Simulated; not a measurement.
Input:

SnO:
```
CELL_PARAMETERS angstrom
      3.76571     0.00000     0.00000
      0.00000     3.76571     0.00000
      0.00000     0.00000     4.65630
ATOMIC_POSITIONS crystal
  Sn 0.00000 0.50000 0.74557
  Sn 0.50000 0.00000 0.25443
  O  0.50000 0.50000 0.50000
  O  0.00000 0.00000 0.50000
```

This is the LDA-relaxed structure.

Question: All from plane-wave PAW LDA, unless another level is named. Estimate the electronic character.

Answer: metallic (no gap).

Question: Predict the density of states at the Fermi level.

Answer: 0.06 states/eV per atom (mean over ±0.08 eV).

Question: What about the formation energy from the elements (no fitted shifts)?

Answer: -1.37 eV/atom.

Space group P4/nmm. The LDA relaxation kept the symmetry of its start; of distortions, only those at the zone centre were tested. A crystal of weakly bound layers computed without a dispersion correction: the cell and the soft elastic constants depend strongly on that. The measured gap is 0.70 eV (temperature not stated; as given in David Waroquiers, Aurélien Lherbier, Anna Miglio et al., Physical Review B (2013), arXiv:1302.6756), which this level misses. The references are the lowest solids computed at this level, not always the standard phases (solids in place of the gases). Spin–orbit coupling is left out wherever it is not named.

Potentials: the earlier of the program's two PAW sets. The files were generated under PBE; for other functionals the program regenerates the frozen cores, and for LDA and PBEsol the local potential too.
